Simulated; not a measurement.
Bi$_{2}$Se$_{3}$ (R-3m): measured values beside static-lattice DFT from the program (plane waves, PAW), each functional on its own relaxed cell.

Basis and source of the measured values:
- a, c: temperature not stated; as given in Xin Luo, Michael B. Sullivan, Su Ying Quek, Physical Review B (2012), arXiv:1308.1523
- gap: temperature not stated; as given in Sudong Park, Byungki Ryu, Journal of the Korean Physical Society (2016), arXiv:1610.06451
- ΔH_f: room temperature; 298 K; as given in Amanda Wang, Ryan Kingsbury, Matthew McDermott et al., Scientific Reports (2021), doi:10.1038/s41598-021-94550-5

```tsv
quantity	measured	PBE+D3(BJ)	r²SCAN+D4
a (Å)	4.143	4.145	…
c (Å)	28.636	28.433	…
gap (eV)	0.30	0.16	…
ΔH_f (eV/atom)	-0.29	-0.40	…
```

Q: Some entries are withheld; supply them.

A: 
- a (Å), r²SCAN+D4: 4.149
- c (Å), r²SCAN+D4: 29.471
- gap (eV), r²SCAN+D4: 0.68
- ΔH_f (eV/atom), r²SCAN+D4: -0.44

Where the basis is not the static lattice, differences also hold thermal and zero-point effects, which the calculations leave out.

All cells were relaxed under the symmetry of their starts (and spin orders); stability against distortions was not tested throughout. Spin–orbit coupling is left out wherever it is not named.

Potentials: the earlier of the program's two PAW sets. The files were generated under PBE; for other functionals the program regenerates the frozen cores, and for LDA and PBEsol the local potential too.

The program is a plane-wave DFT code.

Formation energies count from the lowest solids of the elements computed at the same level, not from gases.
